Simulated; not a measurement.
**AlH₃ (triplet): PBE, r2SCAN, PBE0, B3LYP, r2SCAN0, wB97X-V over vertical spin and charge gaps and displaced geometries, cc-pVTZ**

How well do these functionals follow the top wave-function level for AlH₃ (triplet) over vertical spin and charge gaps and displaced geometries?

Program: an electronic-structure code, Gaussian basis. Level of theory: cc-pVTZ, all electrons in the functionals. These are calculated values, not measurements.

The runs, in order: PBE, r2SCAN, PBE0, B3LYP, r2SCAN0, wB97X-V, at charge 0, triplet; charge 0, singlet; charge 0, quintet; charge 1, doublet; charge 1, quartet; displaced geometry v1; displaced geometry v2 (not every functional at every point).

28 further runs of the same task are left out: 6 for a known fault of the program, 8 that didn't finish, 14 set aside as unsound or not needed.

## 1. What is computed

The geometry is a PBE0/def2-TZVP stationary point (not a proven minimum).

4 atoms, charge 0, spin multiplicity 3.

Atoms are counted from 1 here; the program's logs count them from 0.

Bond lengths: Al1–H2 1.590 Å, Al1–H3 1.843 Å, Al1–H4 1.843 Å, H3–H4 0.841 Å. Angles: H2–Al1–H3 101.8°, H2–Al1–H4 101.8°, H3–Al1–H4 26.4°, Al1–H3–H4 76.8°, Al1–H4–H3 76.8°.

No dispersion term is added; wB97X-V holds VV10 nonlocal correlation. B3LYP takes the VWN-RPA correlation.

The geometry shown and the zero of energy belong to the point charge 0, triplet. The yardstick, UCCSDT(Q), and other wave-function levels (R restricted, U unrestricted, valence and pair active spaces) come from earlier runs.

## 2. PBE, charge 0, triplet

File in.yaml:

```yaml
crystal:
  periodic: [false, false, false]
  atoms:
    - {symbol: Al, position_ang: [0.000000, 0.074413, -0.095633]}
    - {symbol: H, position_ang: [0.000000, -1.372409, -0.753982]}
    - {symbol: H, position_ang: [0.420650, -0.309773, 1.656991]}
    - {symbol: H, position_ang: [-0.420650, -0.309773, 1.656991]}
basis:
  gaussian: {orbitals: cc-pVTZ}
magnetization: {spin_polarized: true, initial_magnetization: 2}
hamiltonian: {xc: {name: PBE}}
output: {orbitals: {seedname: orbitals}}
```

Launch:

```
$ dft run in.yaml --threads 1 --pin off --events-out ev --progress --plain --max-ram 2393MiB
```

Output (excerpt; [...] marks lines left out):

```text
Functional definition: PBE
  name "PBE"
  cite "Perdew, Burke & Ernzerhof, Phys. Rev. Lett. 77, 3865 (1996) doi:10.1103/PhysRevLett.77.3865"
  parent pbe
[...]
453 factors; their error is unknown
[...]
mean field -6638.47316081 eV, -243.9593889412 hartree, gradient 2.4e-5 eV, S^2 2.001730; 0 other end points of the search recorded, 0 dependent functions left out
reference -6638.47320114 eV, -243.9593904231 hartree; 9, 7 occupied and 67, 69 virtual orbitals, 453 factors
Total energy: -6638.47320114 eV, -243.9593904231 hartree
```

It took 1.1 s on 1 thread of Arm Neoverse V2, shared host.

From the report: ⟨S²⟩ of the determinant 2.002 (pure triplet: 2.00).

## 3. PBE, charge 0, singlet

in.yaml, as its differences from that of step 2:

```diff
@@ -9,3 +9,3 @@
   gaussian: {orbitals: cc-pVTZ}
-magnetization: {spin_polarized: true, initial_magnetization: 2}
+magnetization: {spin_polarized: true, initial_magnetization: 0}
 hamiltonian: {xc: {name: PBE}}
```

The command is unchanged.

Output (excerpt; [...] marks lines left out):

```text
Functional definition: PBE
  name "PBE"
  cite "Perdew, Burke & Ernzerhof, Phys. Rev. Lett. 77, 3865 (1996) doi:10.1103/PhysRevLett.77.3865"
  parent pbe
[...]
453 factors; their error is unknown
[...]
mean field -6638.69674558 eV, -243.9676055298 hartree, gradient 5.3e-5 eV, S^2 0.526870; 11 other end points of the search recorded, 0 dependent functions left out
reference -6638.69678183 eV, -243.9676068621 hartree; 8, 8 occupied and 68, 68 virtual orbitals, 453 factors
Total energy: -6638.69678183 eV, -243.9676068621 hartree
```

Run time: 5.5 s. Hardware: 1 thread of Arm Neoverse V2, shared host.

From the report: ⟨S²⟩ of the determinant 0.527 (pure singlet: 0.00). The determinant is far from a pure spin state, so its energy mixes those of several spin states (harmless only where they are near-degenerate, as at dissociation).

From charge 0, triplet: -0.224 eV.

## 4. PBE, charge 0, quintet

in.yaml, as its differences from that of step 3:

```diff
@@ -9,3 +9,3 @@
   gaussian: {orbitals: cc-pVTZ}
-magnetization: {spin_polarized: true, initial_magnetization: 0}
+magnetization: {spin_polarized: true, initial_magnetization: 4}
 hamiltonian: {xc: {name: PBE}}
```

Launched as before.

Output (excerpt; [...] marks lines left out):

```text
Functional definition: PBE
  name "PBE"
  cite "Perdew, Burke & Ernzerhof, Phys. Rev. Lett. 77, 3865 (1996) doi:10.1103/PhysRevLett.77.3865"
  parent pbe
[...]
453 factors; their error is unknown
[...]
mean field -6631.33197754 eV, -243.6969552964 hartree, gradient 1.4e-5 eV, S^2 6.000672; 4 other end points of the search recorded, 0 dependent functions left out
reference -6631.33202006 eV, -243.6969568591 hartree; 10, 6 occupied and 66, 70 virtual orbitals, 453 factors
Total energy: -6631.33202006 eV, -243.6969568591 hartree
```

It took 3.2 s on 1 thread of Arm Neoverse V2, shared host.

From the report: ⟨S²⟩ of the determinant 6.001 (pure quintet: 6.00).

From charge 0, triplet: +7.141 eV.

## 5. PBE, charge 1, doublet

in.yaml, as its differences from that of step 4:

```diff
@@ -9,3 +9,4 @@
   gaussian: {orbitals: cc-pVTZ}
-magnetization: {spin_polarized: true, initial_magnetization: 4}
+total_charge: 1
+magnetization: {spin_polarized: true, initial_magnetization: 1}
 hamiltonian: {xc: {name: PBE}}
```

Same command.

Output (excerpt; [...] marks lines left out):

```text
Functional definition: PBE
  name "PBE"
  cite "Perdew, Burke & Ernzerhof, Phys. Rev. Lett. 77, 3865 (1996) doi:10.1103/PhysRevLett.77.3865"
  parent pbe
[...]
453 factors; their error is unknown
[...]
mean field -6631.37849447 eV, -243.6986647618 hartree, gradient 1.5e-5 eV, S^2 0.752421; 0 other end points of the search recorded, 0 dependent functions left out
reference -6631.37853351 eV, -243.6986661967 hartree; 8, 7 occupied and 68, 69 virtual orbitals, 453 factors
Total energy: -6631.37853351 eV, -243.6986661967 hartree
```

Wall time 1.1 s (1 thread of Arm Neoverse V2, shared host).

From the report: ⟨S²⟩ of the determinant 0.752 (pure doublet: 0.75).

From charge 0, triplet: +7.095 eV.

## 6. PBE, charge 1, quartet

in.yaml, as its differences from that of step 5:

```diff
@@ -10,3 +10,3 @@
 total_charge: 1
-magnetization: {spin_polarized: true, initial_magnetization: 1}
+magnetization: {spin_polarized: true, initial_magnetization: 3}
 hamiltonian: {xc: {name: PBE}}
```

Same command.

Output (excerpt; [...] marks lines left out):

```text
Functional definition: PBE
  name "PBE"
  cite "Perdew, Burke & Ernzerhof, Phys. Rev. Lett. 77, 3865 (1996) doi:10.1103/PhysRevLett.77.3865"
  parent pbe
[...]
453 factors; their error is unknown
[...]
mean field -6626.51836242 eV, -243.5200582034 hartree, gradient 3.2e-5 eV, S^2 3.750778; 0 other end points of the search recorded, 0 dependent functions left out
reference -6626.51840526 eV, -243.5200597777 hartree; 9, 6 occupied and 67, 70 virtual orbitals, 453 factors
Total energy: -6626.51840526 eV, -243.5200597777 hartree
```

It took 1.1 s on 1 thread of Arm Neoverse V2, shared host.

From the report: ⟨S²⟩ of the determinant 3.751 (pure quartet: 3.75).

From charge 0, triplet: +11.955 eV.

## 7. PBE, displaced geometry v1

File in.yaml:

```yaml
crystal:
  periodic: [false, false, false]
  atoms:
    - {symbol: Al, position_ang: [0.000314, 0.074165, -0.092647]}
    - {symbol: H, position_ang: [-0.000519, -1.388800, -0.762149]}
    - {symbol: H, position_ang: [0.468095, -0.266854, 1.606210]}
    - {symbol: H, position_ang: [-0.475982, -0.329668, 1.636013]}
basis:
  gaussian: {orbitals: cc-pVTZ}
magnetization: {spin_polarized: true, initial_magnetization: 2}
hamiltonian: {xc: {name: PBE}}
output: {orbitals: {seedname: orbitals}}
```

Launched as before.

Output (excerpt; [...] marks lines left out):

```text
Functional definition: PBE
  name "PBE"
  cite "Perdew, Burke & Ernzerhof, Phys. Rev. Lett. 77, 3865 (1996) doi:10.1103/PhysRevLett.77.3865"
  parent pbe
[...]
453 factors; their error is unknown
[...]
mean field -6638.43866858 eV, -243.9581213752 hartree, gradient 1.6e-5 eV, S^2 2.001883; 0 other end points of the search recorded, 0 dependent functions left out
reference -6638.43870765 eV, -243.9581228108 hartree; 9, 7 occupied and 67, 69 virtual orbitals, 453 factors
Total energy: -6638.43870765 eV, -243.9581228108 hartree
```

Run time: 1.1 s. Hardware: 1 thread of Arm Neoverse V2, shared host.

From the report: ⟨S²⟩ of the determinant 2.002 (pure triplet: 2.00).

From charge 0, triplet: +0.034 eV.

## 8. PBE, displaced geometry v2

File in.yaml:

```yaml
crystal:
  periodic: [false, false, false]
  atoms:
    - {symbol: Al, position_ang: [0.008676, 0.077604, -0.096864]}
    - {symbol: H, position_ang: [-0.156198, -1.360844, -0.743619]}
    - {symbol: H, position_ang: [0.341072, -0.330632, 1.659174]}
    - {symbol: H, position_ang: [-0.417119, -0.385902, 1.677388]}
basis:
  gaussian: {orbitals: cc-pVTZ}
magnetization: {spin_polarized: true, initial_magnetization: 2}
hamiltonian: {xc: {name: PBE}}
output: {orbitals: {seedname: orbitals}}
```

The command is unchanged.

Output (excerpt; [...] marks lines left out):

```text
Functional definition: PBE
  name "PBE"
  cite "Perdew, Burke & Ernzerhof, Phys. Rev. Lett. 77, 3865 (1996) doi:10.1103/PhysRevLett.77.3865"
  parent pbe
[...]
453 factors; their error is unknown
[...]
mean field -6638.39134310 eV, -243.9563821956 hartree, gradient 2.1e-5 eV, S^2 2.001676; 0 other end points of the search recorded, 0 dependent functions left out
reference -6638.39138408 eV, -243.9563837017 hartree; 9, 7 occupied and 67, 69 virtual orbitals, 453 factors
Total energy: -6638.39138408 eV, -243.9563837017 hartree
```

Wall time 1.2 s (1 thread of Arm Neoverse V2, shared host).

From the report: ⟨S²⟩ of the determinant 2.002 (pure triplet: 2.00).

From charge 0, triplet: +0.082 eV.

## 9. r2SCAN, charge 0, triplet

File in.yaml:

```yaml
crystal:
  periodic: [false, false, false]
  atoms:
    - {symbol: Al, position_ang: [0.000000, 0.074413, -0.095633]}
    - {symbol: H, position_ang: [0.000000, -1.372409, -0.753982]}
    - {symbol: H, position_ang: [0.420650, -0.309773, 1.656991]}
    - {symbol: H, position_ang: [-0.420650, -0.309773, 1.656991]}
basis:
  gaussian: {orbitals: cc-pVTZ}
magnetization: {spin_polarized: true, initial_magnetization: 2}
hamiltonian: {xc: {name: r2SCAN}}
```

Launched as before.

Output (excerpt; [...] marks lines left out):

```text
Functional definition: r2SCAN
  name "r2SCAN"
  cite "Furness, Kaplan, Ning, Perdew & Sun, J. Phys. Chem. Lett. 11, 8208 (2020) doi:10.1021/acs.jpclett.0c02405"
  cite "Furness, Kaplan, Ning, Perdew & Sun, J. Phys. Chem. Lett. 11, 9248 (2020) doi:10.1021/acs.jpclett.0c03077"
  parent r2scan
[...]
453 factors; their error is unknown
[...]
mean field -6641.72524975 eV, -244.0789010053 hartree, gradient 3.1e-5 eV, S^2 2.003742; 0 other end points of the search recorded, 0 dependent functions left out
reference -6641.72526487 eV, -244.0789015607 hartree; 9, 7 occupied and 67, 69 virtual orbitals, 453 factors
Total energy: -6641.72526487 eV, -244.0789015607 hartree
```

Wall time 2.4 s (1 thread of Arm Neoverse V2, shared host).

From the report: ⟨S²⟩ of the determinant 2.004 (pure triplet: 2.00).

## 10. r2SCAN, charge 0, singlet

in.yaml, as its differences from that of step 9:

```diff
@@ -9,3 +9,4 @@
   gaussian: {orbitals: cc-pVTZ}
-magnetization: {spin_polarized: true, initial_magnetization: 2}
+magnetization: {spin_polarized: true, initial_magnetization: 0}
 hamiltonian: {xc: {name: r2SCAN}}
+output: {forces: true}
```

Launched as before.

Output:

```text
Functional definition: r2SCAN
  name "r2SCAN"
  cite "Furness, Kaplan, Ning, Perdew & Sun, J. Phys. Chem. Lett. 11, 8208 (2020) doi:10.1021/acs.jpclett.0c02405"
  cite "Furness, Kaplan, Ning, Perdew & Sun, J. Phys. Chem. Lett. 11, 9248 (2020) doi:10.1021/acs.jpclett.0c03077"
  parent r2scan
  parameter k0 = 0.174
  parameter k1 = 0.065
  parameter a1 = 4.9479
  exchange = r2scan_x(k0 = k0, k1 = k1, a1 = a1)
  correlation = r2scan_c
453 factors; their error is unknown
mean field evaluation 1: about -6641.0362 eV, gradient 7.8e0 eV
mean field evaluation 2: about -6641.3611 eV, gradient 4.4e0 eV
mean field evaluation 4: about -6641.5818 eV, gradient 1.8e-1 eV
mean field evaluation 8: about -6641.5729 eV, gradient 1.9e-2 eV
mean field evaluation 16: about -6641.6608 eV, gradient 6.8e-1 eV
mean field evaluation 32: about -6641.5729 eV, gradient 5.0e-3 eV
mean field evaluation 64: about -6641.6761 eV, gradient 2.4e0 eV
mean field -6641.82336211 eV, -244.0825065678 hartree, gradient 1.6e-5 eV, S^2 0.680238; 9 other end points of the search recorded, 0 dependent functions left out
the calculation of the forces begins
reference -6641.82337752 eV, -244.0825071342 hartree; 8, 8 occupied and 68, 68 virtual orbitals, 453 factors
Total energy: -6641.82337752 eV, -244.0825071342 hartree
Atom 0 at     0.000000     0.074413    -0.095633 Å, force    -0.000002     1.295271    -1.654614 eV/Å
Atom 1 at     0.000000    -1.372409    -0.753982 Å, force     0.000001    -0.564284     0.257820 eV/Å
Atom 2 at     0.420650    -0.309773     1.656991 Å, force    -1.542878    -0.365495     0.698398 eV/Å
Atom 3 at    -0.420650    -0.309773     1.656991 Å, force     1.542879    -0.365492     0.698396 eV/Å
Dipole moment:     0.000000    -0.122925     0.403041 e Å
```

Run time: 12 s. Hardware: 1 thread of Arm Neoverse V2, shared host.

From the report: ⟨S²⟩ of the determinant 0.680 (pure singlet: 0.00). The determinant is far from a pure spin state, so its energy mixes those of several spin states (harmless only where they are near-degenerate, as at dissociation).

From charge 0, triplet: -0.098 eV.

## 11. r2SCAN, charge 0, quintet

in.yaml, as its differences from that of step 10:

```diff
@@ -9,3 +9,3 @@
   gaussian: {orbitals: cc-pVTZ}
-magnetization: {spin_polarized: true, initial_magnetization: 0}
+magnetization: {spin_polarized: true, initial_magnetization: 4}
 hamiltonian: {xc: {name: r2SCAN}}
```

Same command.

Output:

```text
Functional definition: r2SCAN
  name "r2SCAN"
  cite "Furness, Kaplan, Ning, Perdew & Sun, J. Phys. Chem. Lett. 11, 8208 (2020) doi:10.1021/acs.jpclett.0c02405"
  cite "Furness, Kaplan, Ning, Perdew & Sun, J. Phys. Chem. Lett. 11, 9248 (2020) doi:10.1021/acs.jpclett.0c03077"
  parent r2scan
  parameter k0 = 0.174
  parameter k1 = 0.065
  parameter a1 = 4.9479
  exchange = r2scan_x(k0 = k0, k1 = k1, a1 = a1)
  correlation = r2scan_c
453 factors; their error is unknown
mean field evaluation 1: about -6633.3382 eV, gradient 1.1e1 eV
mean field evaluation 2: about -6632.1921 eV, gradient 1.4e1 eV
mean field evaluation 4: about -6634.6341 eV, gradient 8.1e-1 eV
mean field evaluation 8: about -6634.6353 eV, gradient 1.6e-1 eV
mean field evaluation 16: about -6634.6354 eV, gradient 3.9e-5 eV
mean field evaluation 32: about -6633.8657 eV, gradient 1.2e0 eV
mean field evaluation 64: about -6634.6354 eV, gradient 4.7e-6 eV
mean field -6634.63542543 eV, -243.8183547671 hartree, gradient 1.0e-5 eV, S^2 6.001357; 6 other end points of the search recorded, 0 dependent functions left out
the calculation of the forces begins
reference -6634.63544176 eV, -243.8183553673 hartree; 10, 6 occupied and 66, 70 virtual orbitals, 453 factors
Total energy: -6634.63544176 eV, -243.8183553673 hartree
Atom 0 at     0.000000     0.074413    -0.095633 Å, force    -0.000000     3.436389    -1.151654 eV/Å
Atom 1 at     0.000000    -1.372409    -0.753982 Å, force    -0.000000    -2.853900    -1.223775 eV/Å
Atom 2 at     0.420650    -0.309773     1.656991 Å, force    -0.628180    -0.291245     1.187714 eV/Å
Atom 3 at    -0.420650    -0.309773     1.656991 Å, force     0.628180    -0.291245     1.187714 eV/Å
Dipole moment:     0.000000    -0.318483     0.293193 e Å
```

Wall time 11 s (1 thread of Arm Neoverse V2, shared host).

From the report: ⟨S²⟩ of the determinant 6.001 (pure quintet: 6.00).

From charge 0, triplet: +7.090 eV.

## 12. r2SCAN, charge 1, doublet

in.yaml, as its differences from that of step 11:

```diff
@@ -9,4 +9,4 @@
   gaussian: {orbitals: cc-pVTZ}
-magnetization: {spin_polarized: true, initial_magnetization: 4}
+total_charge: 1
+magnetization: {spin_polarized: true, initial_magnetization: 1}
 hamiltonian: {xc: {name: r2SCAN}}
-output: {forces: true}
```

Same command.

Output (excerpt; [...] marks lines left out):

```text
Functional definition: r2SCAN
  name "r2SCAN"
  cite "Furness, Kaplan, Ning, Perdew & Sun, J. Phys. Chem. Lett. 11, 8208 (2020) doi:10.1021/acs.jpclett.0c02405"
  cite "Furness, Kaplan, Ning, Perdew & Sun, J. Phys. Chem. Lett. 11, 9248 (2020) doi:10.1021/acs.jpclett.0c03077"
  parent r2scan
[...]
453 factors; their error is unknown
[...]
mean field -6634.51065515 eV, -243.8137695441 hartree, gradient 9.7e-6 eV, S^2 0.754903; 0 other end points of the search recorded, 0 dependent functions left out
reference -6634.51067077 eV, -243.8137701180 hartree; 8, 7 occupied and 68, 69 virtual orbitals, 453 factors
Total energy: -6634.51067077 eV, -243.8137701180 hartree
```

Run time: 2.6 s. Hardware: 1 thread of Arm Neoverse V2, shared host.

From the report: ⟨S²⟩ of the determinant 0.755 (pure doublet: 0.75).

From charge 0, triplet: +7.215 eV.

## 13. r2SCAN, charge 1, quartet

in.yaml, as its differences from that of step 12:

```diff
@@ -10,3 +10,3 @@
 total_charge: 1
-magnetization: {spin_polarized: true, initial_magnetization: 1}
+magnetization: {spin_polarized: true, initial_magnetization: 3}
 hamiltonian: {xc: {name: r2SCAN}}
```

Same command.

Output (excerpt; [...] marks lines left out):

```text
Functional definition: r2SCAN
  name "r2SCAN"
  cite "Furness, Kaplan, Ning, Perdew & Sun, J. Phys. Chem. Lett. 11, 8208 (2020) doi:10.1021/acs.jpclett.0c02405"
  cite "Furness, Kaplan, Ning, Perdew & Sun, J. Phys. Chem. Lett. 11, 9248 (2020) doi:10.1021/acs.jpclett.0c03077"
  parent r2scan
[...]
453 factors; their error is unknown
[...]
mean field -6629.85521707 eV, -243.6426853502 hartree, gradient 5.0e-5 eV, S^2 3.751260; 0 other end points of the search recorded, 0 dependent functions left out
reference -6629.85523365 eV, -243.6426859594 hartree; 9, 6 occupied and 67, 70 virtual orbitals, 453 factors
Total energy: -6629.85523365 eV, -243.6426859594 hartree
```

It took 2.5 s on 1 thread of Arm Neoverse V2, shared host.

From the report: ⟨S²⟩ of the determinant 3.751 (pure quartet: 3.75).

From charge 0, triplet: +11.870 eV.

## 14. r2SCAN, displaced geometry v1

File in.yaml:

```yaml
crystal:
  periodic: [false, false, false]
  atoms:
    - {symbol: Al, position_ang: [0.000314, 0.074165, -0.092647]}
    - {symbol: H, position_ang: [-0.000519, -1.388800, -0.762149]}
    - {symbol: H, position_ang: [0.468095, -0.266854, 1.606210]}
    - {symbol: H, position_ang: [-0.475982, -0.329668, 1.636013]}
basis:
  gaussian: {orbitals: cc-pVTZ}
magnetization: {spin_polarized: true, initial_magnetization: 2}
hamiltonian: {xc: {name: r2SCAN}}
```

Launched as before.

Output (excerpt; [...] marks lines left out):

```text
Functional definition: r2SCAN
  name "r2SCAN"
  cite "Furness, Kaplan, Ning, Perdew & Sun, J. Phys. Chem. Lett. 11, 8208 (2020) doi:10.1021/acs.jpclett.0c02405"
  cite "Furness, Kaplan, Ning, Perdew & Sun, J. Phys. Chem. Lett. 11, 9248 (2020) doi:10.1021/acs.jpclett.0c03077"
  parent r2scan
[...]
453 factors; their error is unknown
[...]
mean field -6641.67479664 eV, -244.0770468878 hartree, gradient 7.0e-5 eV, S^2 2.003980; 0 other end points of the search recorded, 0 dependent functions left out
reference -6641.67481175 eV, -244.0770474428 hartree; 9, 7 occupied and 67, 69 virtual orbitals, 453 factors
Total energy: -6641.67481175 eV, -244.0770474428 hartree
```

Wall time 2.5 s (1 thread of Arm Neoverse V2, shared host).

From the report: ⟨S²⟩ of the determinant 2.004 (pure triplet: 2.00).

From charge 0, triplet: +0.050 eV.

## 15. r2SCAN, displaced geometry v2

File in.yaml:

```yaml
crystal:
  periodic: [false, false, false]
  atoms:
    - {symbol: Al, position_ang: [0.008676, 0.077604, -0.096864]}
    - {symbol: H, position_ang: [-0.156198, -1.360844, -0.743619]}
    - {symbol: H, position_ang: [0.341072, -0.330632, 1.659174]}
    - {symbol: H, position_ang: [-0.417119, -0.385902, 1.677388]}
basis:
  gaussian: {orbitals: cc-pVTZ}
magnetization: {spin_polarized: true, initial_magnetization: 2}
hamiltonian: {xc: {name: r2SCAN}}
```

Launched as before.

Output (excerpt; [...] marks lines left out):

```text
Functional definition: r2SCAN
  name "r2SCAN"
  cite "Furness, Kaplan, Ning, Perdew & Sun, J. Phys. Chem. Lett. 11, 8208 (2020) doi:10.1021/acs.jpclett.0c02405"
  cite "Furness, Kaplan, Ning, Perdew & Sun, J. Phys. Chem. Lett. 11, 9248 (2020) doi:10.1021/acs.jpclett.0c03077"
  parent r2scan
[...]
453 factors; their error is unknown
[...]
mean field -6641.65355372 eV, -244.0762662246 hartree, gradient 7.5e-5 eV, S^2 2.003651; 0 other end points of the search recorded, 0 dependent functions left out
reference -6641.65356893 eV, -244.0762667838 hartree; 9, 7 occupied and 67, 69 virtual orbitals, 453 factors
Total energy: -6641.65356893 eV, -244.0762667838 hartree
```

Run time: 2.5 s. Hardware: 1 thread of Arm Neoverse V2, shared host.

From the report: ⟨S²⟩ of the determinant 2.004 (pure triplet: 2.00).

From charge 0, triplet: +0.072 eV.

## 16. PBE0, charge 0, triplet

File in.yaml:

```yaml
crystal:
  periodic: [false, false, false]
  atoms:
    - {symbol: Al, position_ang: [0.000000, 0.074413, -0.095633]}
    - {symbol: H, position_ang: [0.000000, -1.372409, -0.753982]}
    - {symbol: H, position_ang: [0.420650, -0.309773, 1.656991]}
    - {symbol: H, position_ang: [-0.420650, -0.309773, 1.656991]}
basis:
  gaussian: {orbitals: cc-pVTZ}
magnetization: {spin_polarized: true, initial_magnetization: 2}
hamiltonian: {xc: {name: PBE0}}
output: {orbitals: {seedname: orbitals}}
```

The command is unchanged.

Output (excerpt; [...] marks lines left out):

```text
Functional definition: PBE0
  name "PBE0"
  cite "Adamo & Barone, J. Chem. Phys. 110, 6158 (1999) doi:10.1063/1.478522"
  cite "Perdew, Burke & Ernzerhof, Phys. Rev. Lett. 77, 3865 (1996) doi:10.1103/PhysRevLett.77.3865"
  parent pbe
[...]
465 factors; their error is unknown
[...]
mean field -6639.18251516 eV, -243.9854572326 hartree, gradient 3.1e-5 eV, S^2 2.002272; 0 other end points of the search recorded, 0 dependent functions left out
reference -6639.18254549 eV, -243.9854583474 hartree; 9, 7 occupied and 67, 69 virtual orbitals, 465 factors
Total energy: -6639.18254549 eV, -243.9854583474 hartree
```

Run time: 1.1 s. Hardware: 1 thread of Arm Neoverse V2, shared host.

From the report: ⟨S²⟩ of the determinant 2.002 (pure triplet: 2.00).

[end of part 1 of 3]
